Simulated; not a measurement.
With the unnamed program at the PBEsol level (PAW), Mg₂Si in the fluorite or antifluorite type structure (Fm-3m) relaxes to a = 6.326 Å. Si has 8 nearest neighbours from 2.74 Å (cubic); Mg has 4 nearest neighbours from 2.74 Å (tetrahedral). Against the elements it lies at -0.16 eV/atom, with no fitted shifts.

The Kohn–Sham gap is 0.11 eV (indirect). The valence maximum lies at Γ and the conduction minimum at X (3 equivalent valleys). The screened hybrid HSE06 puts the gap at 0.56 eV. Electrons at the band edge weigh 0.18, 0.18, 0.58 mₑ (principal values).

An equation-of-state fit gives a bulk modulus of 56.0 GPa. The relaxed-ion elastic constants in GPa are C11 = 119, C12 = 24.6, C44 = 46.3. The elastic constants imply a Debye temperature near 571 K.

Measured, for comparison: gap (eV) 0.77 [indirect, Γ–X; temperature not stated; as given in Byungki Ryu, Sungjin Park, Eun-Ae Choi et al., Journal of the Korean Physical Society (2019), arXiv:1905.06140] against 0.11; HSE06 0.56; B₀ (GPa) 55.0 [temperature not stated; sources disagree; as given in M. Råsander, M. A. Moram, The Journal of Chemical Physics (2015), arXiv:1505.02379] against 56.0; C11 (GPa) 121 [temperature not stated; as given in M. Råsander, M. A. Moram, The Journal of Chemical Physics (2015), arXiv:1505.02379] against 119. The calculation is for a static lattice.

Symmetry was held in the PBEsol relaxation. The references are the lowest solids computed at this level, not always the standard phases.

Potentials: the later of the program's two PAW sets.
